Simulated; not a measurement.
# BH₄ (doublet): the correlation ladder at distance B1–H4 along a hydrogen transfer = 1.194 Å, 6-31G, part 2 of 2

Gaussian basis; 6-31G, core rule «outside noble gas», up to 1 orbitals frozen. Earlier steps stand in the parts before.

## 14. CASSCF and MRCISD+Q, 7 electrons in 8 orbitals

in.yaml reads:

```yaml
crystal:
  periodic: [false, false, false]
  atoms:
    - {symbol: B, position_ang: [-0.151163, 0.000000, 0.000000]}
    - {symbol: H, position_ang: [-0.747896, 1.033571, 0.000000]}
    - {symbol: H, position_ang: [-0.747896, -1.033571, 0.000000]}
    - {symbol: H, position_ang: [1.042302, 0.000000, 0.000000]}
    - {symbol: H, position_ang: [2.074837, 0.000000, 0.000000]}
basis:
  gaussian: {orbitals: 6-31G}
magnetization: {spin_polarized: false, initial_magnetization: 1}
correlation: {method: fic_mrcisd_q, electrons: outside_noble_gas, active_space: {window: {electrons: 7, orbitals: 8}, shells: [{species: B, l: s, shell: 2}, {species: B, l: p, shell: 2}, {species: H, l: s, shell: 1}]}}
```

The run is started by

```bash
$ dft run in.yaml --threads 1 --pin off --events-out ev --progress --plain --max-ram 2393MiB
```

The program printed (excerpt; [...] marks lines left out):

```text
Functional definition: HF
  name "HF"
  cite "Fock, Z. Phys. 61, 126 (1930) doi:10.1007/BF01340294"
  parent pbe
[...]
383 factors; integrals over basis functions are off by at most 1.6e-7 eV
[...]
mean field -730.21272872 eV, -26.8348228244 hartree, gradient 9.6e-7 eV, S^2 0.750000; 0 other end points of the search recorded, 0 dependent functions left out
reference -730.21272872 eV, -26.8348228244 hartree; 5, 4 occupied and 12, 13 virtual orbitals, 383 factors
state -731.67178579 eV, -26.8884421827 hartree
contracted CI cycle   1: correlation 0.00000000 eV, 0.0000000000 hartree, residual 6.32e0 eV
contracted CI cycle   2: correlation -0.70486512 eV, -0.0259033154 hartree, residual 1.50e0 eV
contracted CI cycle   3: correlation -0.74346013 eV, -0.0273216559 hartree, residual 2.72e-1 eV
contracted CI cycle   4: correlation -0.74486884 eV, -0.0273734250 hartree, residual 6.64e-2 eV
contracted CI cycle   5: correlation -0.74493552 eV, -0.0273758753 hartree, residual 1.28e-2 eV
contracted CI cycle   6: correlation -0.74493820 eV, -0.0273759737 hartree, residual 2.91e-3 eV
contracted CI cycle   7: correlation -0.74493832 eV, -0.0273759783 hartree, residual 6.45e-4 eV
state -731.67178579 eV, -26.8884421827 hartree; corrected -732.42790301 eV, -26.9162289781 hartree
Total energy: -732.42790301 eV, -26.9162289781 hartree
Checks for a lower state left out: starts, orbital_swaps
```

Run time: 2.4 s. Hardware: 1 thread of Intel Xeon Platinum 8488C, shared host.

From the report: 990 determinants; active occupations 1.98, 1.98, 1.98, 1.00, 0.02, 0.02, 0.02, 0.01.

## 15. CASSCF and NEVPT2, 7 electrons in 8 orbitals

Edit in.yaml of step 14 so:

```diff
@@ -11,2 +11,2 @@
 magnetization: {spin_polarized: false, initial_magnetization: 1}
-correlation: {method: fic_mrcisd_q, electrons: outside_noble_gas, active_space: {window: {electrons: 7, orbitals: 8}, shells: [{species: B, l: s, shell: 2}, {species: B, l: p, shell: 2}, {species: H, l: s, shell: 1}]}}
+correlation: {method: sc_nevpt2, electrons: outside_noble_gas, active_space: {window: {electrons: 7, orbitals: 8}, shells: [{species: B, l: s, shell: 2}, {species: B, l: p, shell: 2}, {species: H, l: s, shell: 1}]}}
```

Launched as before.

The program printed:

```text
Functional definition: HF
  name "HF"
  cite "Fock, Z. Phys. 61, 126 (1930) doi:10.1007/BF01340294"
  parent pbe
  exchange = exact_x
  correlation = 0
383 factors; integrals over basis functions are off by at most 1.6e-7 eV
mean field evaluation 1: about -729.3688 eV, gradient 9.6e0 eV
mean field evaluation 2: about -729.3640 eV, gradient 9.5e0 eV
mean field evaluation 4: about -730.1868 eV, gradient 1.0e0 eV
mean field evaluation 8: about -730.2127 eV, gradient 1.1e-2 eV
mean field -730.21272872 eV, -26.8348228244 hartree, gradient 9.6e-7 eV, S^2 0.750000; 0 other end points of the search recorded, 0 dependent functions left out
reference -730.21272872 eV, -26.8348228244 hartree; 5, 4 occupied and 12, 13 virtual orbitals, 383 factors
state -731.67178579 eV, -26.8884421827 hartree
state -731.67178579 eV, -26.8884421827 hartree; corrected -732.23093331 eV, -26.9089904752 hartree
Total energy: -732.23093331 eV, -26.9089904752 hartree
Checks for a lower state left out: starts, orbital_swaps
```

It took 1.6 s on 1 thread of Intel Xeon Platinum 8488C, shared host.

From the report: 990 determinants; active occupations 1.98, 1.98, 1.98, 1.00, 0.02, 0.02, 0.02, 0.01.

## 16. Full CI

Edit in.yaml of step 15 so:

```diff
@@ -11,2 +11,2 @@
 magnetization: {spin_polarized: false, initial_magnetization: 1}
-correlation: {method: sc_nevpt2, electrons: outside_noble_gas, active_space: {window: {electrons: 7, orbitals: 8}, shells: [{species: B, l: s, shell: 2}, {species: B, l: p, shell: 2}, {species: H, l: s, shell: 1}]}}
+correlation: {method: fci, electrons: outside_noble_gas}
```

The command is unchanged.

The program printed:

```text
Functional definition: HF
  name "HF"
  cite "Fock, Z. Phys. 61, 126 (1930) doi:10.1007/BF01340294"
  parent pbe
  exchange = exact_x
  correlation = 0
383 factors; integrals over basis functions are off by at most 1.6e-7 eV
mean field evaluation 1: about -729.3688 eV, gradient 9.6e0 eV
mean field evaluation 2: about -729.3640 eV, gradient 9.5e0 eV
mean field evaluation 4: about -730.1868 eV, gradient 1.0e0 eV
mean field evaluation 8: about -730.2127 eV, gradient 1.1e-2 eV
mean field -730.21272872 eV, -26.8348228244 hartree, gradient 9.6e-7 eV, S^2 0.750000; 0 other end points of the search recorded, 0 dependent functions left out
mean field evaluation 16: about -730.1403 eV, gradient 3.2e0 eV
1 core orbitals not correlated: weight in the atoms' cores, before any rotation towards them, 1.000 or more for the frozen orbitals, at most 0.000 for the correlated occupied ones
reference -730.21272872 eV, -26.8348228244 hartree; 4, 3 occupied and 12, 13 virtual orbitals, 383 factors
state -732.43387692 eV, -26.9164485153 hartree
Total energy: -732.43387692 eV, -26.9164485153 hartree
```

Wall time 1.8 s (1 thread of Intel Xeon Platinum 8488C, shared host).

From the report: 272,520 determinants, symmetry A1.

## 17. How many determinants matter

Natural occupations of the FCI state about the gap (report; correlated orbitals 1 to 10): 1.974, 1.970, 1.970, 0.998, 0.020, 0.019, 0.018, 0.010, 0.006, 0.006. The count of effectively unpaired electrons, Σ n²(2 − n)², is 1.01; a single determinant of this spin has 1.

## 18. The ladder

The yardstick is full CI for this spin, exact in this basis with these frozen cores. Rows without a time come out of other runs: HF, MP2 and CCSD of CCSD(T), CCSDT of CCSDT(Q), CASSCF and MRCISD of the multireference runs.

Differences are taken before rounding.

```
          method  energy from the lowest RHF (kcal/mol)  from FCI (kcal/mol)    time
             RHF                                   0.00               +51.22        
             UHF                                  -2.41               +48.81        
            RMP2                                 -38.47               +12.75        
            UMP2                                 -38.70               +12.52        
            CISD                                 -49.08                +2.14  0.27 s
           RCCSD                                 -50.38                +0.84        
           UCCSD                                 -50.41                +0.81        
        RCCSD(T)                                 -51.00                +0.22  0.42 s
        UCCSD(T)                                 -51.00                +0.22  0.33 s
         BCCD(T)                                 -51.00                +0.22  0.42 s
          RCCSDT                                 -51.20                +0.02        
          UCCSDT                                 -51.20                +0.02        
          CISDTQ                                 -51.19                +0.03     1 s
       RCCSDT(Q)                                 -51.22                 0.00   1.9 s
       UCCSDT(Q)                                 -51.22                 0.00   1.7 s
         RCCSDTQ                                 -51.22                 0.00    10 s
         UCCSDTQ                                 -51.22                 0.00    10 s
     CASSCF pair                                 -10.09               +41.13        
     NEVPT2 pair                                 -40.78               +10.44   0.3 s
  CASSCF valence                                 -33.65               +17.57        
  NEVPT2 valence                                 -46.54                +4.68   1.6 s
  MRCISD valence                                 -50.83                +0.40        
MRCISD+Q valence                                 -51.08                +0.14   2.4 s
             FCI                                 -51.22                    0   1.8 s
```

Among the levels timed on like hardware and quicker than the yardstick, those that no quicker one beats, quickest first: CISD (0.27 s, +2.14 kcal/mol); UCCSD(T) (0.33 s, +0.22 kcal/mol); BCCD(T) (0.42 s, +0.22 kcal/mol); CISDTQ (1 s, +0.03 kcal/mol); UCCSDT(Q) (1.7 s, 0.00 kcal/mol).

Not comparable, so not listed: CASSCF and MRCISD+Q, 3 electrons in 3 orbitals (they don't share determinant, frozen orbitals or solution with the rows shown, or repeat one).

## 19. Outcome

What follows sums up all 2 parts.

| quantity | value |
| --- | --- |
| FCI below the RHF energy | -2.2212 eV |
| RMP2 from FCI | +12.75 kcal/mol |
| UMP2 from FCI | +12.52 kcal/mol |
| RCCSD from FCI | +0.84 kcal/mol |
| RCCSD(T) from FCI | +0.22 kcal/mol |
| UCCSD(T) from FCI | +0.22 kcal/mol |
| RCCSDT(Q) from FCI | 0.00 kcal/mol |
| UCCSDT(Q) from FCI | 0.00 kcal/mol |
| NEVPT2 pair from FCI | +10.44 kcal/mol |
| NEVPT2 valence from FCI | +4.68 kcal/mol |
| MRCISD+Q valence from FCI | +0.14 kcal/mol |
| levels within 1 kcal/mol (43 meV) | RCCSD, UCCSD, RCCSD(T), UCCSD(T), BCCD(T), RCCSDT, UCCSDT, CISDTQ, RCCSDT(Q), UCCSDT(Q), RCCSDTQ, UCCSDTQ, MRCISD valence, MRCISD+Q valence |
| T1 diagnostic | 0.018 |
| effectively unpaired electrons | 1.01 |

RCCSD(T) misses by +0.22 kcal/mol, 0.4 % of the correlation energy. One determinant dominates. Of the multireference levels listed MRCISD+Q valence comes nearest in total energy (+0.14 kcal/mol), which doesn't show that its space is the better one. These misses are within one basis, not against nature; the frozen cores of restricted and unrestricted runs differ, which can shift their rows.

For cost: UCCSDT(Q) gets within 0.00 kcal/mol in 1.7 s, where FCI took 1.8 s; the quickest level in the cost chart, CISD, takes 0.27 s and misses by 2.14 kcal/mol.
